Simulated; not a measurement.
Problem. Mo (bcc (W type), Im-3m) is relaxed with PBE+D3(BJ) in a plane-wave PAW code. What lattice parameters of the conventional cell result?

Solution. a = 3.130 Å.

Measured, for comparison: a (Å) 3.141 [static lattice; 0 K; as given in Daniel Mejia-Rodriguez, S. B. Trickey, Physical review. B. (2018), arXiv:1807.09216] against 3.130. The calculation is for a static lattice.

The cell was relaxed with PBE+D3(BJ) under the symmetry of its start. The run is not spin-polarised. The pairwise dispersion correction was not fitted to metals.

Potentials: the later of the program's two PAW sets.
